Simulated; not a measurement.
# BSiP+ (doublet): correlated methods under varied settings

What do other methods and options give for BSiP+ (doublet) at this geometry, and how long do they take?

Program: an electronic-structure code, Gaussian basis. Level of theory: the settings change from run to run. These are calculated values, not measurements.

24 further runs of the same task are left out: 1 for a known fault of the program, 10 that didn't finish, 13 set aside as unsound or not needed. Runs told in other sessions of the task aren't counted.

**1. The system**

The geometry is a PBE0/def2-TZVP stationary point (not a proven minimum) of the parent state, kept for this charge and spin.

3 atoms, charge 1, spin multiplicity 2.

Atoms are counted from 1 here; the program's logs count them from 0.

Bond lengths: B1–Si2 1.861 Å, Si2–P3 2.006 Å. Angles: B1–Si2–P3 180.0°.

**2. CCSD/def2-SVP**

Contents of in.yaml:

```yaml
crystal:
  periodic: [false, false, false]
  atoms:
    - {symbol: B, position_ang: [0.000000, 0.000000, 1.909700]}
    - {symbol: Si, position_ang: [0.000000, 0.000000, 0.048400]}
    - {symbol: P, position_ang: [0.000000, 0.000000, -1.958100]}
basis:
  gaussian: {orbitals: def2-SVP, point_charges: [{charge: -1.00, position_ang: [2.937, -0.477, 0.629]}]}
total_charge: 1
magnetization: {spin_polarized: true, initial_magnetization: 1}
hamiltonian: {xc: {name: r2SCAN}}
correlation: {method: ccsd, electrons: outside_noble_gas, diis_vectors: 4}
```

Command:

```console
> dft run in.yaml --threads 1 --pin off --events-out ev --progress --plain --max-ram 2393MiB
```

The log of the run:

```text
Functional definition: r2SCAN
  name "r2SCAN"
  cite "Furness, Kaplan, Ning, Perdew & Sun, J. Phys. Chem. Lett. 11, 8208 (2020) doi:10.1021/acs.jpclett.0c02405"
  cite "Furness, Kaplan, Ning, Perdew & Sun, J. Phys. Chem. Lett. 11, 9248 (2020) doi:10.1021/acs.jpclett.0c03077"
  parent r2scan
  parameter k0 = 0.174
  parameter k1 = 0.065
  parameter a1 = 4.9479
  exchange = r2scan_x(k0 = k0, k1 = k1, a1 = a1)
  correlation = r2scan_c
470 factors; integrals over basis functions are off by at most 8.4e-4 eV
mean field evaluation 1: about -17817.0802 eV, gradient 2.8e1 eV
mean field evaluation 2: about -17817.0821 eV, gradient 2.8e1 eV
mean field evaluation 4: about -17792.6368 eV, gradient 5.5e1 eV
mean field evaluation 8: about -17825.1288 eV, gradient 3.0e0 eV
mean field evaluation 16: about -17825.2456 eV, gradient 1.3e-2 eV
mean field evaluation 32: about -17824.9419 eV, gradient 5.6e0 eV
mean field evaluation 64: about -17824.8619 eV, gradient 2.4e-2 eV
mean field evaluation 96: about -17823.0945 eV, gradient 7.5e0 eV
mean field evaluation 128: about -17822.4360 eV, gradient 3.6e0 eV
mean field evaluation 160: about -17799.8397 eV, gradient 3.9e1 eV
mean field evaluation 192: about -17825.2469 eV, gradient 1.7e-1 eV
mean field -17825.24561190 eV, -655.0656938519 hartree, gradient 9.7e-6 eV, S^2 1.648195; 12 other end points of the search recorded, 0 dependent functions left out
11 core orbitals not correlated: weight in the atoms' cores, before any rotation towards them, 1.000 or more for the frozen orbitals, at most 0.000 for the correlated occupied ones
reference -17791.29726189 eV, -653.8181150001 hartree; 6, 5 occupied and 33, 34 virtual orbitals, 470 factors
second order -6.25087716 eV of doubles, -0.40934468 eV of singles
cycle   1  -6.46141471 eV  change    1.3e-1 eV  update   1.4e-1
cycle   2  -6.81205205 eV  change   -3.5e-1 eV  update   5.9e-2
cycle   3  -6.92626330 eV  change   -1.1e-1 eV  update   2.4e-2
cycle   4  -6.93944025 eV  change   -1.3e-2 eV  update   1.5e-2
cycle   5  -6.94664712 eV  change   -7.2e-3 eV  update   1.2e-2
cycle   6  -6.94571225 eV  change    9.3e-4 eV  update   8.4e-3
cycle   7  -6.94469208 eV  change    1.0e-3 eV  update   4.9e-3
cycle   8  -6.94556204 eV  change   -8.7e-4 eV  update   2.3e-3
cycle   9  -6.94564619 eV  change   -8.4e-5 eV  update   1.2e-3
cycle  10  -6.94592206 eV  change   -2.8e-4 eV  update   7.6e-4
cycle  11  -6.94618082 eV  change   -2.6e-4 eV  update   4.6e-4
cycle  12  -6.94601560 eV  change    1.7e-4 eV  update   3.4e-4
cycle  13  -6.94626440 eV  change   -2.5e-4 eV  update   2.2e-4
cycle  14  -6.94621875 eV  change    4.6e-5 eV  update   1.4e-4
cycle  15  -6.94633458 eV  change   -1.2e-4 eV  update   9.9e-5
cycle  16  -6.94634989 eV  change   -1.5e-5 eV  update   6.7e-5
cycle  17  -6.94634338 eV  change    6.5e-6 eV  update   3.8e-5
cycle  18  -6.94635583 eV  change   -1.2e-5 eV  update   2.8e-5
cycle  19  -6.94634157 eV  change    1.4e-5 eV  update   2.0e-5
cycle  20  -6.94635903 eV  change   -1.7e-5 eV  update   1.1e-5
cycle  21  -6.94635878 eV  change    2.5e-7 eV  update   7.5e-6
cycle  22  -6.94636475 eV  change   -6.0e-6 eV  update   4.4e-6
WARN: the results are in doubt because among natural orbitals full CI differs from the method by -0.144 eV
Total energy: -17798.24362664 eV, -654.0733891961 hartree
In doubt: among natural orbitals full CI differs from the method by -0.144 eV
```

It took 23 s on 1 thread of Arm Neoverse V1, shared host.

From the report: ⟨S²⟩ of the determinant 1.648 (pure doublet: 0.75); correlation -6.9464 eV; T1 0.019; largest double amplitude 0.12. The determinant of CCSD (⟨S²⟩ 1.65) is far from a pure spin state, so its energy mixes those of several spin states; that is harmless only where they are near-degenerate. The orbitals are Kohn-Sham ones, so correlation energy and T1 don't compare with those on Hartree-Fock orbitals. The program marks this result as in doubt; its last lines say why.

**3. HF (ROHF)/STO-3G**

Contents of in.yaml:

```yaml
crystal:
  periodic: [false, false, false]
  atoms:
    - {symbol: B, position_ang: [0.000000, 0.000000, 1.909700]}
    - {symbol: Si, position_ang: [0.000000, 0.000000, 0.048400]}
    - {symbol: P, position_ang: [0.000000, 0.000000, -1.958100]}
basis:
  gaussian: {orbitals: STO-3G}
total_charge: 1
magnetization: {spin_polarized: false, initial_magnetization: 1}
hamiltonian: {xc: hf}
accuracy: high
output: {orbitals: {seedname: orbitals}}
```

The command is unchanged.

The log of the run:

```text
Functional definition: HF
  name "HF"
  cite "Fock, Z. Phys. 61, 126 (1930) doi:10.1007/BF01340294"
  parent pbe
  exchange = exact_x
  correlation = 0
401 factors; integrals over basis functions are off by at most 5.1e-9 eV
mean field evaluation 1: about -17583.7088 eV, gradient 3.1e1 eV
mean field evaluation 2: about -17583.7179 eV, gradient 3.1e1 eV
mean field evaluation 4: about -17589.1299 eV, gradient 8.0e0 eV
mean field evaluation 8: about -17589.9480 eV, gradient 3.1e-1 eV
mean field evaluation 16: about -17589.9449 eV, gradient 7.3e-4 eV
mean field evaluation 32: about -17535.6994 eV, gradient 6.1e1 eV
mean field evaluation 64: about -17583.9779 eV, gradient 1.3e1 eV
mean field evaluation 96: about -17589.4726 eV, gradient 2.0e0 eV
mean field evaluation 128: about -17586.5865 eV, gradient 2.4e0 eV
mean field evaluation 160: about -17589.9449 eV, gradient 1.2e-4 eV
mean field evaluation 192: about -17585.4131 eV, gradient 1.0e1 eV
mean field -17590.00672660 eV, -646.4208242677 hartree, gradient 1.5e-8 eV, S^2 0.750000; 6 other end points of the search recorded, 0 dependent functions left out
reference -17590.00672660 eV, -646.4208242677 hartree; 17, 16 occupied and 6, 7 virtual orbitals, 401 factors
Total energy: -17590.00672660 eV, -646.4208242677 hartree
```

Run time: 0.45 s. Hardware: 1 thread of Arm Neoverse V1, shared host.

**4. MP2 on UHF/cc-pVDZ**

Contents of in.yaml:

```yaml
crystal:
  periodic: [false, false, false]
  atoms:
    - {symbol: B, position_ang: [0.000000, 0.000000, 1.909700]}
    - {symbol: Si, position_ang: [0.000000, 0.000000, 0.048400]}
    - {symbol: P, position_ang: [0.000000, 0.000000, -1.958100]}
basis:
  gaussian: {orbitals: cc-pVDZ}
total_charge: 1
magnetization: {spin_polarized: true, initial_magnetization: 1}
correlation: {method: mp2, electrons: outside_noble_gas}
```

Launched as before.

The log of the run:

```text
Functional definition: HF
  name "HF"
  cite "Fock, Z. Phys. 61, 126 (1930) doi:10.1007/BF01340294"
  parent pbe
  exchange = exact_x
  correlation = 0
510 factors; integrals over basis functions are off by at most 1.1e-3 eV
mean field evaluation 1: about -17787.1970 eV, gradient 1.9e1 eV
mean field evaluation 2: about -17787.5025 eV, gradient 1.9e1 eV
mean field evaluation 4: about -17791.5007 eV, gradient 4.1e0 eV
mean field evaluation 8: about -17792.0824 eV, gradient 7.1e-1 eV
mean field evaluation 16: about -17793.8621 eV, gradient 2.8e-1 eV
mean field evaluation 32: about -17793.4776 eV, gradient 6.4e-1 eV
mean field evaluation 64: about -17789.0634 eV, gradient 1.5e1 eV
mean field evaluation 96: about -17785.6631 eV, gradient 1.6e1 eV
mean field evaluation 128: about -17793.8940 eV, gradient 2.0e-6 eV
mean field evaluation 160: about -17793.1607 eV, gradient 8.0e-1 eV
mean field evaluation 192: about -17793.8536 eV, gradient 3.9e-1 eV
mean field evaluation 224: about -17792.1623 eV, gradient 4.6e0 eV
mean field evaluation 256: about -17792.8003 eV, gradient 2.3e-1 eV
mean field evaluation 288: about -17791.5462 eV, gradient 1.1e0 eV
mean field evaluation 320: about -17792.6874 eV, gradient 2.2e0 eV
mean field evaluation 352: about -17791.5974 eV, gradient 2.1e0 eV
mean field evaluation 384: about -17793.4088 eV, gradient 2.3e0 eV
mean field -17793.89397291 eV, -653.9135423699 hartree, gradient 5.7e-6 eV, S^2 2.351149; 20 other end points of the search recorded, 0 dependent functions left out
11 core orbitals not correlated: weight in the atoms' cores, before any rotation towards them, 1.000 or more for the frozen orbitals, at most 0.000 for the correlated occupied ones
reference -17793.89397291 eV, -653.9135423699 hartree; 6, 5 occupied and 33, 34 virtual orbitals, 510 factors
second order -4.81966435 eV of doubles, -0.00000000 eV of singles
Total energy: -17798.71363726 eV, -654.0906617679 hartree
```

Wall time 4.7 s (1 thread of Arm Neoverse V1, shared host).

From the report: ⟨S²⟩ of the determinant 2.351 (pure doublet: 0.75). The determinant of MP2 (⟨S²⟩ 2.35) is far from a pure spin state, so its energy mixes those of several spin states; that is harmless only where they are near-degenerate.

**5. CASSCF(3,4)/cc-pVDZ**

in.yaml: that of step 4 with these lines changed.

```diff
@@ -9,3 +9,3 @@
 total_charge: 1
-magnetization: {spin_polarized: true, initial_magnetization: 1}
-correlation: {method: mp2, electrons: outside_noble_gas}
+magnetization: {spin_polarized: false, initial_magnetization: 1}
+correlation: {active_space: {window: {electrons: 3, orbitals: 4}}}
```

The command is unchanged.

The log of the run:

```text
Functional definition: HF
  name "HF"
  cite "Fock, Z. Phys. 61, 126 (1930) doi:10.1007/BF01340294"
  parent pbe
  exchange = exact_x
  correlation = 0
510 factors; integrals over basis functions are off by at most 1.1e-3 eV
mean field evaluation 1: about -17787.2579 eV, gradient 2.4e1 eV
mean field evaluation 2: about -17787.5632 eV, gradient 2.4e1 eV
mean field evaluation 4: about -17791.3822 eV, gradient 5.9e0 eV
mean field evaluation 8: about -17792.0048 eV, gradient 1.7e0 eV
mean field evaluation 16: about -17792.0431 eV, gradient 1.2e-2 eV
mean field evaluation 32: about -17792.0451 eV, gradient 4.6e-5 eV
mean field evaluation 64: about -17790.9880 eV, gradient 4.1e0 eV
mean field evaluation 96: about -17791.4645 eV, gradient 9.3e-1 eV
mean field evaluation 128: about -17787.9400 eV, gradient 1.4e1 eV
mean field evaluation 160: about -17786.7451 eV, gradient 1.5e1 eV
mean field evaluation 192: about -17774.3256 eV, gradient 5.8e1 eV
mean field evaluation 224: about -17792.0430 eV, gradient 5.8e-6 eV
mean field -17792.04511978 eV, -653.8455982706 hartree, gradient 2.7e-6 eV, S^2 0.750000; 13 other end points of the search recorded, 0 dependent functions left out
reference -17792.04511978 eV, -653.8455982706 hartree; 17, 16 occupied and 33, 34 virtual orbitals, 510 factors
state -17793.30192231 eV, -653.8917849116 hartree
Total energy: -17793.30192231 eV, -653.8917849116 hartree
```

Wall time 9.5 s (1 thread of Arm Neoverse V1, shared host).

From the report: 24 determinants; active occupations 1.56, 1.00, 0.43, 0.01.

[end of part 1 of 2]
